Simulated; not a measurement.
# AlN2 (quartet): B3LYP, wB97M-V, B2PLYP, RPA-PBE over vertical spin and charge gaps and displaced geometries, cc-pVDZ

How well do these functionals follow the top wave-function level for AlN2 (quartet) over vertical spin and charge gaps and displaced geometries?

Program: an electronic-structure code, Gaussian basis. Level of theory: cc-pVDZ, all electrons in the functionals, frozen cores in the correlation of double hybrids and RPA. These are calculated values, not measurements.

Plan: B3LYP, wB97M-V, B2PLYP, RPA-PBE, at charge 0, quartet; charge 0, doublet; charge 0, sextet; charge 1, triplet; charge 1, quintet; displaced geometry v1; displaced geometry v2.

32 further runs of the same task are left out: 14 for a known fault of the program, 7 that didn't finish, 11 set aside as unsound or not needed. Runs told in other sessions of the task aren't counted.

**1. The system**

The geometry is a PBE0/def2-TZVP stationary point (not a proven minimum).

3 atoms, charge 0, spin multiplicity 4.

Atoms are counted from 1 here; the program's logs count them from 0.

Bond lengths: N1–Al2 1.795 Å, Al2–N3 1.795 Å. Angles: N1–Al2–N3 180.0°.

No dispersion term is added; wB97M-V holds VV10 nonlocal correlation. B3LYP takes the VWN-RPA correlation.

The geometry shown and the zero of energy belong to the point charge 0, quartet. The yardstick, UCCSD(T), and other wave-function levels (R restricted, U unrestricted, valence and pair active spaces) come from earlier runs.

**2. B3LYP, charge 0, quartet**

The input, in.yaml:

```yaml
crystal:
  periodic: [false, false, false]
  atoms:
    - {symbol: N, position_ang: [0.000000, 0.000000, 1.795300]}
    - {symbol: Al, position_ang: [0.000000, 0.000000, 0.000000]}
    - {symbol: N, position_ang: [0.000000, 0.000000, -1.795300]}
basis:
  gaussian: {orbitals: cc-pVDZ}
magnetization: {spin_polarized: true, initial_magnetization: 3}
hamiltonian: {xc: {name: B3LYP}}
```

Run with:

```
> dft run in.yaml --threads 1 --pin off --events-out ev --progress --plain --max-ram 2393MiB
```

Output, cut to the lines that bear on the results:

```text
Functional definition: B3LYP
  name "B3LYP"
  cite "Stephens, Devlin, Chabalowski & Frisch, J. Phys. Chem. 98, 11623 (1994) doi:10.1021/j100096a001"
  cite "Becke, Phys. Rev. A 38, 3098 (1988) doi:10.1103/PhysRevA.38.3098"
  cite "Lee, Yang & Parr, Phys. Rev. B 37, 785 (1988) doi:10.1103/PhysRevB.37.785"
  cite "Vosko, Wilk & Nusair, Can. J. Phys. 58, 1200 (1980) doi:10.1139/p80-159"
[...]
454 factors; integrals over basis functions are off by at most 3.3e-4 eV
[...]
mean field -9570.80111707 eV, -351.7204537303 hartree, gradient 3.1e-5 eV, S^2 3.846620; 4 other end points of the search recorded, 0 dependent functions left out
reference -9570.80131521 eV, -351.7204610119 hartree; 15, 12 occupied and 31, 34 virtual orbitals, 454 factors
Total energy: -9570.80131521 eV, -351.7204610119 hartree
```

Wall time 1.3 s (1 thread of Intel Xeon 6975P-C, shared host).

From the report: ⟨S²⟩ of the determinant 3.847 (pure quartet: 3.75).

**3. B3LYP, charge 0, doublet**

in.yaml: that of step 2 with these lines changed.

```diff
@@ -8,3 +8,3 @@
   gaussian: {orbitals: cc-pVDZ}
-magnetization: {spin_polarized: true, initial_magnetization: 3}
+magnetization: {spin_polarized: true, initial_magnetization: 1}
 hamiltonian: {xc: {name: B3LYP}}
```

Same command.

Output, cut to the lines that bear on the results:

```text
Functional definition: B3LYP
  name "B3LYP"
  cite "Stephens, Devlin, Chabalowski & Frisch, J. Phys. Chem. 98, 11623 (1994) doi:10.1021/j100096a001"
  cite "Becke, Phys. Rev. A 38, 3098 (1988) doi:10.1103/PhysRevA.38.3098"
  cite "Lee, Yang & Parr, Phys. Rev. B 37, 785 (1988) doi:10.1103/PhysRevB.37.785"
  cite "Vosko, Wilk & Nusair, Can. J. Phys. 58, 1200 (1980) doi:10.1139/p80-159"
[...]
454 factors; integrals over basis functions are off by at most 3.3e-4 eV
[...]
mean field -9570.58593415 eV, -351.7125459037 hartree, gradient 1.6e-5 eV, S^2 1.768379; 12 other end points of the search recorded, 0 dependent functions left out
reference -9570.58613186 eV, -351.7125531697 hartree; 14, 13 occupied and 32, 33 virtual orbitals, 454 factors
Total energy: -9570.58613186 eV, -351.7125531697 hartree
```

Wall time 3.5 s (1 thread of Intel Xeon 6975P-C, shared host).

From the report: ⟨S²⟩ of the determinant 1.768 (pure doublet: 0.75). The determinant of B3LYP (⟨S²⟩ 1.77) is far from a pure spin state, so its energy mixes those of several spin states; that is harmless only where they are near-degenerate.

From charge 0, quartet: +0.215 eV.

**4. B3LYP, charge 0, sextet**

in.yaml: that of step 3 with these lines changed.

```diff
@@ -8,3 +8,3 @@
   gaussian: {orbitals: cc-pVDZ}
-magnetization: {spin_polarized: true, initial_magnetization: 1}
+magnetization: {spin_polarized: true, initial_magnetization: 5}
 hamiltonian: {xc: {name: B3LYP}}
```

Launched as before.

Output, cut to the lines that bear on the results:

```text
Functional definition: B3LYP
  name "B3LYP"
  cite "Stephens, Devlin, Chabalowski & Frisch, J. Phys. Chem. 98, 11623 (1994) doi:10.1021/j100096a001"
  cite "Becke, Phys. Rev. A 38, 3098 (1988) doi:10.1103/PhysRevA.38.3098"
  cite "Lee, Yang & Parr, Phys. Rev. B 37, 785 (1988) doi:10.1103/PhysRevB.37.785"
  cite "Vosko, Wilk & Nusair, Can. J. Phys. 58, 1200 (1980) doi:10.1139/p80-159"
[...]
454 factors; integrals over basis functions are off by at most 3.3e-4 eV
[...]
mean field -9568.62184871 eV, -351.6403670954 hartree, gradient 3.3e-6 eV, S^2 8.757164; 2 other end points of the search recorded, 0 dependent functions left out
reference -9568.62205233 eV, -351.6403745781 hartree; 16, 11 occupied and 30, 35 virtual orbitals, 454 factors
Total energy: -9568.62205233 eV, -351.6403745781 hartree
```

Wall time 0.84 s (1 thread of Intel Xeon 6975P-C, shared host).

From the report: ⟨S²⟩ of the determinant 8.757 (pure sextet: 8.75).

From charge 0, quartet: +2.179 eV.

**5. B3LYP, charge 1, triplet**

in.yaml: that of step 4 with these lines changed.

```diff
@@ -8,3 +8,4 @@
   gaussian: {orbitals: cc-pVDZ}
-magnetization: {spin_polarized: true, initial_magnetization: 5}
+total_charge: 1
+magnetization: {spin_polarized: true, initial_magnetization: 2}
 hamiltonian: {xc: {name: B3LYP}}
```

Same command.

Output, cut to the lines that bear on the results:

```text
Functional definition: B3LYP
  name "B3LYP"
  cite "Stephens, Devlin, Chabalowski & Frisch, J. Phys. Chem. 98, 11623 (1994) doi:10.1021/j100096a001"
  cite "Becke, Phys. Rev. A 38, 3098 (1988) doi:10.1103/PhysRevA.38.3098"
  cite "Lee, Yang & Parr, Phys. Rev. B 37, 785 (1988) doi:10.1103/PhysRevB.37.785"
  cite "Vosko, Wilk & Nusair, Can. J. Phys. 58, 1200 (1980) doi:10.1139/p80-159"
[...]
454 factors; integrals over basis functions are off by at most 3.3e-4 eV
[...]
mean field -9561.47786364 eV, -351.3778304863 hartree, gradient 4.6e-5 eV, S^2 2.993884; 14 other end points of the search recorded, 0 dependent functions left out
reference -9561.47806424 eV, -351.3778378582 hartree; 14, 12 occupied and 32, 34 virtual orbitals, 454 factors
Total energy: -9561.47806424 eV, -351.3778378582 hartree
```

Wall time 5.5 s (1 thread of Intel Xeon 6975P-C, shared host).

From the report: ⟨S²⟩ of the determinant 2.994 (pure triplet: 2.00). The determinant of B3LYP (⟨S²⟩ 2.99) is far from a pure spin state, so its energy mixes those of several spin states; that is harmless only where they are near-degenerate.

From charge 0, quartet: +9.323 eV.

**6. B3LYP, charge 1, quintet**

in.yaml: that of step 5 with these lines changed.

```diff
@@ -9,3 +9,3 @@
 total_charge: 1
-magnetization: {spin_polarized: true, initial_magnetization: 2}
+magnetization: {spin_polarized: true, initial_magnetization: 4}
 hamiltonian: {xc: {name: B3LYP}}
```

Same command.

Output, cut to the lines that bear on the results:

```text
Functional definition: B3LYP
  name "B3LYP"
  cite "Stephens, Devlin, Chabalowski & Frisch, J. Phys. Chem. 98, 11623 (1994) doi:10.1021/j100096a001"
  cite "Becke, Phys. Rev. A 38, 3098 (1988) doi:10.1103/PhysRevA.38.3098"
  cite "Lee, Yang & Parr, Phys. Rev. B 37, 785 (1988) doi:10.1103/PhysRevB.37.785"
  cite "Vosko, Wilk & Nusair, Can. J. Phys. 58, 1200 (1980) doi:10.1139/p80-159"
[...]
454 factors; integrals over basis functions are off by at most 3.3e-4 eV
[...]
mean field -9561.94472516 eV, -351.3949873306 hartree, gradient 3.9e-6 eV, S^2 6.007287; 1 other end points of the search recorded, 0 dependent functions left out
reference -9561.94492583 eV, -351.3949947053 hartree; 15, 11 occupied and 31, 35 virtual orbitals, 454 factors
Total energy: -9561.94492583 eV, -351.3949947053 hartree
```

Wall time 0.81 s (1 thread of Intel Xeon 6975P-C, shared host).

From the report: ⟨S²⟩ of the determinant 6.007 (pure quintet: 6.00).

From charge 0, quartet: +8.856 eV.

**7. B3LYP, displaced geometry v1**

The input, in.yaml:

```yaml
crystal:
  periodic: [false, false, false]
  atoms:
    - {symbol: N, position_ang: [-0.015433, -0.009008, 1.816940]}
    - {symbol: Al, position_ang: [-0.016266, -0.025151, 0.010487]}
    - {symbol: N, position_ang: [0.031698, 0.034159, -1.827427]}
basis:
  gaussian: {orbitals: cc-pVDZ}
magnetization: {spin_polarized: true, initial_magnetization: 3}
hamiltonian: {xc: {name: B3LYP}}
```

Same command.

Output, cut to the lines that bear on the results:

```text
Functional definition: B3LYP
  name "B3LYP"
  cite "Stephens, Devlin, Chabalowski & Frisch, J. Phys. Chem. 98, 11623 (1994) doi:10.1021/j100096a001"
  cite "Becke, Phys. Rev. A 38, 3098 (1988) doi:10.1103/PhysRevA.38.3098"
  cite "Lee, Yang & Parr, Phys. Rev. B 37, 785 (1988) doi:10.1103/PhysRevB.37.785"
  cite "Vosko, Wilk & Nusair, Can. J. Phys. 58, 1200 (1980) doi:10.1139/p80-159"
[...]
454 factors; integrals over basis functions are off by at most 3.2e-4 eV
[...]
mean field -9570.81042927 eV, -351.7207959473 hartree, gradient 2.1e-6 eV, S^2 3.854838; 7 other end points of the search recorded, 0 dependent functions left out
reference -9570.81062819 eV, -351.7208032574 hartree; 15, 12 occupied and 31, 34 virtual orbitals, 454 factors
Total energy: -9570.81062819 eV, -351.7208032574 hartree
```

Wall time 8.5 s (1 thread of Intel Xeon 6975P-C, shared host).

From the report: ⟨S²⟩ of the determinant 3.855 (pure quartet: 3.75).

From charge 0, quartet: -0.009 eV.

**8. B3LYP, displaced geometry v2**

The input, in.yaml:

```yaml
crystal:
  periodic: [false, false, false]
  atoms:
    - {symbol: N, position_ang: [0.084376, 0.005225, 1.790298]}
    - {symbol: Al, position_ang: [-0.080498, 0.013599, 0.006591]}
    - {symbol: N, position_ang: [-0.003878, -0.018825, -1.796889]}
basis:
  gaussian: {orbitals: cc-pVDZ}
magnetization: {spin_polarized: true, initial_magnetization: 3}
hamiltonian: {xc: {name: B3LYP}}
```

Same command.

Output, cut to the lines that bear on the results:

```text
Functional definition: B3LYP
  name "B3LYP"
  cite "Stephens, Devlin, Chabalowski & Frisch, J. Phys. Chem. 98, 11623 (1994) doi:10.1021/j100096a001"
  cite "Becke, Phys. Rev. A 38, 3098 (1988) doi:10.1103/PhysRevA.38.3098"
  cite "Lee, Yang & Parr, Phys. Rev. B 37, 785 (1988) doi:10.1103/PhysRevB.37.785"
  cite "Vosko, Wilk & Nusair, Can. J. Phys. 58, 1200 (1980) doi:10.1139/p80-159"
[...]
454 factors; integrals over basis functions are off by at most 3.3e-4 eV
[...]
mean field -9570.79634695 eV, -351.7202784315 hartree, gradient 9.0e-6 eV, S^2 3.851641; 7 other end points of the search recorded, 0 dependent functions left out
reference -9570.79654668 eV, -351.7202857716 hartree; 15, 12 occupied and 31, 34 virtual orbitals, 454 factors
Total energy: -9570.79654668 eV, -351.7202857716 hartree
```

Wall time 4.5 s (1 thread of Intel Xeon 6975P-C, shared host).

From the report: ⟨S²⟩ of the determinant 3.852 (pure quartet: 3.75).

From charge 0, quartet: +0.005 eV.

**9. wB97M-V, charge 0, quartet**

The input, in.yaml:

```yaml
crystal:
  periodic: [false, false, false]
  atoms:
    - {symbol: N, position_ang: [0.000000, 0.000000, 1.795300]}
    - {symbol: Al, position_ang: [0.000000, 0.000000, 0.000000]}
    - {symbol: N, position_ang: [0.000000, 0.000000, -1.795300]}
basis:
  gaussian: {orbitals: cc-pVDZ}
magnetization: {spin_polarized: true, initial_magnetization: 3}
hamiltonian: {xc: {name: wB97M-V}}
output: {forces: true, orbitals: {seedname: orbitals}}
```

The command is unchanged.

Output:

```text
Functional definition: wB97M-V
  name "wB97M-V"
  cite "Mardirossian & Head-Gordon, J. Chem. Phys. 144, 214110 (2016) doi:10.1063/1.4952647"
  cite "Becke, J. Chem. Phys. 107, 8554 (1997) doi:10.1063/1.475007"
  cite "Vydrov & Van Voorhis, J. Chem. Phys. 133, 244103 (2010) doi:10.1063/1.3521275"
  # Of w^i u^j: cxij and so on, Table III.
  parameter omega = 0.3/bohr
  parameter cx = 0.15
  parameter cx01 = 1.007
  parameter cx10 = 0.259
  parameter css00 = 0.443
  parameter css04 = -1.437
  parameter css10 = -4.535
  parameter css20 = -3.390
  parameter css43 = 4.278
  parameter cos00 = 1.000
  parameter cos10 = 1.358
  parameter cos20 = 2.924
  parameter cos21 = -8.812
  parameter cos60 = -1.390
  parameter cos61 = 9.142
  parameter b = 6.0
  parameter c = 0.01
  gx(w, u) = 1 - cx + cx01*u + cx10*w
  gss(w, u) = css00 + css04*u^4 + css10*w + css20*w^2 + css43*w^4*u^3
  gos(w, u) = cos00 + cos10*w + (cos20 + cos21*u)*w^2 + (cos60 + cos61*u)*w^6
  exchange = spin_sum(e_x_unif_sr(omega)*gx(b97_w, b97_u_x)) + cx*exact_x_sr(omega) + exact_x_lr(omega)
  correlation = spin_sum(e_c_pw_mod_same_spin*gss(b97_w, b97_u_same))
      + integral(e_c_pw_mod_opposite_spin*gos(b97_w_opposite, b97_u_opposite)) + vv10(b, c)
454 factors; integrals over basis functions are off by at most 3.3e-4 eV
126 factors; integrals over basis functions are off by at most 1.8e-5 eV
mean field evaluation 1: about -9565.2788 eV, gradient 2.4e1 eV
mean field evaluation 2: about -9565.6518 eV, gradient 2.5e1 eV
mean field evaluation 4: about -9568.7384 eV, gradient 7.1e-1 eV
mean field evaluation 8: about -9568.7873 eV, gradient 2.2e-2 eV
mean field evaluation 16: about -9568.7873 eV, gradient 4.6e-5 eV
mean field evaluation 32: about -9568.7086 eV, gradient 1.2e0 eV
mean field -9568.78734749 eV, -351.6464490633 hartree, gradient 2.6e-6 eV, S^2 3.887417; 3 other end points of the search recorded, 0 dependent functions left out
the calculation of the forces begins
reference -9568.78738618 eV, -351.6464504850 hartree; 15, 12 occupied and 31, 34 virtual orbitals, 454 factors
Total energy: -9568.78738618 eV, -351.6464504850 hartree
Atom 0 at     0.000000     0.000000     1.795300 Å, force    -0.000000    -0.000000     0.220237 eV/Å
Atom 1 at     0.000000     0.000000     0.000000 Å, force    -0.000000     0.000000     0.000000 eV/Å
Atom 2 at     0.000000     0.000000    -1.795300 Å, force    -0.000000     0.000000    -0.220237 eV/Å
Dipole moment:     0.000000    -0.000000    -0.000000 e Å
```

Run time: 4.3 s. Hardware: 1 thread of Intel Xeon 6975P-C, shared host.

From the report: ⟨S²⟩ of the determinant 3.887 (pure quartet: 3.75).

**10. wB97M-V, charge 0, doublet**

in.yaml: that of step 9 with these lines changed.

```diff
@@ -8,4 +8,4 @@
   gaussian: {orbitals: cc-pVDZ}
-magnetization: {spin_polarized: true, initial_magnetization: 3}
+magnetization: {spin_polarized: true, initial_magnetization: 1}
 hamiltonian: {xc: {name: wB97M-V}}
-output: {forces: true, orbitals: {seedname: orbitals}}
+output: {orbitals: {seedname: orbitals}}
```

The command is unchanged.

Output, cut to the lines that bear on the results:

```text
Functional definition: wB97M-V
  name "wB97M-V"
  cite "Mardirossian & Head-Gordon, J. Chem. Phys. 144, 214110 (2016) doi:10.1063/1.4952647"
  cite "Becke, J. Chem. Phys. 107, 8554 (1997) doi:10.1063/1.475007"
  cite "Vydrov & Van Voorhis, J. Chem. Phys. 133, 244103 (2010) doi:10.1063/1.3521275"
  # Of w^i u^j: cxij and so on, Table III.
[...]
  gx(w, u) = 1 - cx + cx01*u + cx10*w
[...]
454 factors; integrals over basis functions are off by at most 3.3e-4 eV
126 factors; integrals over basis functions are off by at most 1.8e-5 eV
[...]
mean field -9568.62968265 eV, -351.6406549872 hartree, gradient 1.8e-5 eV, S^2 1.750076; 13 other end points of the search recorded, 0 dependent functions left out
reference -9568.62972229 eV, -351.6406564440 hartree; 14, 13 occupied and 32, 33 virtual orbitals, 454 factors
Total energy: -9568.62972229 eV, -351.6406564440 hartree
```

It took 20 s on 1 thread of Intel Xeon 6975P-C, shared host.

From the report: ⟨S²⟩ of the determinant 1.750 (pure doublet: 0.75). The determinant of wB97M-V (⟨S²⟩ 1.75) is far from a pure spin state, so its energy mixes those of several spin states; that is harmless only where they are near-degenerate.

From charge 0, quartet: +0.158 eV.

**11. wB97M-V, charge 0, sextet**

in.yaml: that of step 10 with these lines changed.

```diff
@@ -8,3 +8,3 @@
   gaussian: {orbitals: cc-pVDZ}
-magnetization: {spin_polarized: true, initial_magnetization: 1}
+magnetization: {spin_polarized: true, initial_magnetization: 5}
 hamiltonian: {xc: {name: wB97M-V}}
```

Same command.

Output, cut to the lines that bear on the results:

```text
Functional definition: wB97M-V
  name "wB97M-V"
  cite "Mardirossian & Head-Gordon, J. Chem. Phys. 144, 214110 (2016) doi:10.1063/1.4952647"
  cite "Becke, J. Chem. Phys. 107, 8554 (1997) doi:10.1063/1.475007"
  cite "Vydrov & Van Voorhis, J. Chem. Phys. 133, 244103 (2010) doi:10.1063/1.3521275"
  # Of w^i u^j: cxij and so on, Table III.
[...]
  gx(w, u) = 1 - cx + cx01*u + cx10*w
[...]
454 factors; integrals over basis functions are off by at most 3.3e-4 eV
126 factors; integrals over basis functions are off by at most 1.8e-5 eV
[...]
mean field -9567.01792653 eV, -351.5814240424 hartree, gradient 2.2e-5 eV, S^2 8.757561; 2 other end points of the search recorded, 0 dependent functions left out
reference -9567.01796349 eV, -351.5814254006 hartree; 16, 11 occupied and 30, 35 virtual orbitals, 454 factors
Total energy: -9567.01796349 eV, -351.5814254006 hartree
```

Run time: 2.7 s. Hardware: 1 thread of Intel Xeon 6975P-C, shared host.

From the report: ⟨S²⟩ of the determinant 8.758 (pure sextet: 8.75).

From charge 0, quartet: +1.769 eV.

**12. wB97M-V, charge 1, triplet**

in.yaml: that of step 11 with these lines changed.

```diff
@@ -8,3 +8,4 @@
   gaussian: {orbitals: cc-pVDZ}
-magnetization: {spin_polarized: true, initial_magnetization: 5}
+total_charge: 1
+magnetization: {spin_polarized: true, initial_magnetization: 2}
 hamiltonian: {xc: {name: wB97M-V}}
```

The command is unchanged.

Output, cut to the lines that bear on the results:

```text
Functional definition: wB97M-V
  name "wB97M-V"
  cite "Mardirossian & Head-Gordon, J. Chem. Phys. 144, 214110 (2016) doi:10.1063/1.4952647"
  cite "Becke, J. Chem. Phys. 107, 8554 (1997) doi:10.1063/1.475007"
  cite "Vydrov & Van Voorhis, J. Chem. Phys. 133, 244103 (2010) doi:10.1063/1.3521275"
  # Of w^i u^j: cxij and so on, Table III.
[...]
  gx(w, u) = 1 - cx + cx01*u + cx10*w
[...]
454 factors; integrals over basis functions are off by at most 3.3e-4 eV
126 factors; integrals over basis functions are off by at most 1.8e-5 eV
[...]
mean field -9559.71073923 eV, -351.3128898620 hartree, gradient 2.9e-5 eV, S^2 3.004405; 8 other end points of the search recorded, 0 dependent functions left out
reference -9559.71078012 eV, -351.3128913646 hartree; 14, 12 occupied and 32, 34 virtual orbitals, 454 factors
Total energy: -9559.71078012 eV, -351.3128913646 hartree
```

Wall time 9.5 s (1 thread of Intel Xeon 6975P-C, shared host).

From the report: ⟨S²⟩ of the determinant 3.004 (pure triplet: 2.00). The determinant of wB97M-V (⟨S²⟩ 3.00) is far from a pure spin state, so its energy mixes those of several spin states; that is harmless only where they are near-degenerate.

From charge 0, quartet: +9.077 eV.

**13. wB97M-V, charge 1, quintet**

in.yaml: that of step 12 with these lines changed.

```diff
@@ -9,4 +9,4 @@
 total_charge: 1
-magnetization: {spin_polarized: true, initial_magnetization: 2}
+magnetization: {spin_polarized: true, initial_magnetization: 4}
 hamiltonian: {xc: {name: wB97M-V}}
-output: {orbitals: {seedname: orbitals}}
+output: {forces: true, orbitals: {seedname: orbitals}}
```

Launched as before.

Output:

```text
Functional definition: wB97M-V
  name "wB97M-V"
  cite "Mardirossian & Head-Gordon, J. Chem. Phys. 144, 214110 (2016) doi:10.1063/1.4952647"
  cite "Becke, J. Chem. Phys. 107, 8554 (1997) doi:10.1063/1.475007"
  cite "Vydrov & Van Voorhis, J. Chem. Phys. 133, 244103 (2010) doi:10.1063/1.3521275"
  # Of w^i u^j: cxij and so on, Table III.
  parameter omega = 0.3/bohr
  parameter cx = 0.15
  parameter cx01 = 1.007
  parameter cx10 = 0.259
  parameter css00 = 0.443
  parameter css04 = -1.437
  parameter css10 = -4.535
  parameter css20 = -3.390
  parameter css43 = 4.278
  parameter cos00 = 1.000
  parameter cos10 = 1.358
  parameter cos20 = 2.924
  parameter cos21 = -8.812
  parameter cos60 = -1.390
  parameter cos61 = 9.142
  parameter b = 6.0
  parameter c = 0.01
  gx(w, u) = 1 - cx + cx01*u + cx10*w
  gss(w, u) = css00 + css04*u^4 + css10*w + css20*w^2 + css43*w^4*u^3
  gos(w, u) = cos00 + cos10*w + (cos20 + cos21*u)*w^2 + (cos60 + cos61*u)*w^6
  exchange = spin_sum(e_x_unif_sr(omega)*gx(b97_w, b97_u_x)) + cx*exact_x_sr(omega) + exact_x_lr(omega)
  correlation = spin_sum(e_c_pw_mod_same_spin*gss(b97_w, b97_u_same))
      + integral(e_c_pw_mod_opposite_spin*gos(b97_w_opposite, b97_u_opposite)) + vv10(b, c)
454 factors; integrals over basis functions are off by at most 3.3e-4 eV
126 factors; integrals over basis functions are off by at most 1.8e-5 eV
mean field evaluation 1: about -9555.9177 eV, gradient 2.9e1 eV
mean field evaluation 2: about -9557.8667 eV, gradient 2.2e1 eV
mean field evaluation 4: about -9560.3441 eV, gradient 1.5e-1 eV
mean field evaluation 8: about -9560.3727 eV, gradient 7.3e-3 eV
mean field evaluation 16: about -9560.3727 eV, gradient 5.5e-5 eV
mean field -9560.37271440 eV, -351.3372170010 hartree, gradient 2.5e-5 eV, S^2 6.011602; 1 other end points of the search recorded, 0 dependent functions left out
the calculation of the forces begins
reference -9560.37275528 eV, -351.3372185033 hartree; 15, 11 occupied and 31, 35 virtual orbitals, 454 factors
Total energy: -9560.37275528 eV, -351.3372185033 hartree
Atom 0 at     0.000000     0.000000     1.795300 Å, force    -0.000000    -0.000000     2.021602 eV/Å
Atom 1 at     0.000000     0.000000     0.000000 Å, force    -0.000000     0.000000     0.000000 eV/Å
Atom 2 at     0.000000     0.000000    -1.795300 Å, force    -0.000000     0.000000    -2.021602 eV/Å
Dipole moment:     0.000000    -0.000000    -0.000000 e Å
```

It took 2.9 s on 1 thread of Intel Xeon 6975P-C, shared host.

From the report: ⟨S²⟩ of the determinant 6.012 (pure quintet: 6.00).

From charge 0, quartet: +8.415 eV.

[end of part 1 of 3]
